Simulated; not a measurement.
Data:

Ge:
```yaml
crystal:
  lattice:
    - [0.00000, 2.85010, 2.85010]
    - [2.85010, 0.00000, 2.85010]
    - [2.85010, 2.85010, 0.00000]
  atoms:
    - { symbol: Ge, position: [0.50000, 0.50000, 0.50000] }
    - { symbol: Ge, position: [0.75000, 0.75000, 0.75000] }
```

This is the PBE+D3(BJ)-relaxed structure.

### Question
All from plane-wave PAW PBE+D3(BJ), unless another level is named. Predict the electronic character.

### Answer
no gap, with almost no states at the Fermi level (zero-gap or semimetallic).

### Question
Give the gap with spin–orbit coupling.

### Answer
none (metallic).

Space group Fd-3m (diamond). The cell was relaxed with PBE+D3(BJ) under the symmetry of its start. The volume moved by -23 % from the start of the relaxation. The measured gap is 0.79 eV (static lattice; measured zero-point renormalisation of 52 meV added back; as given in Anna Miglio, Véronique Brousseau-Couture, Emile Godbout et al., npj Computational Materials (2020), arXiv:2011.12765), which this level misses. Spin–orbit coupling is left out wherever it is not named.

Potentials: the earlier of the program's two PAW sets.
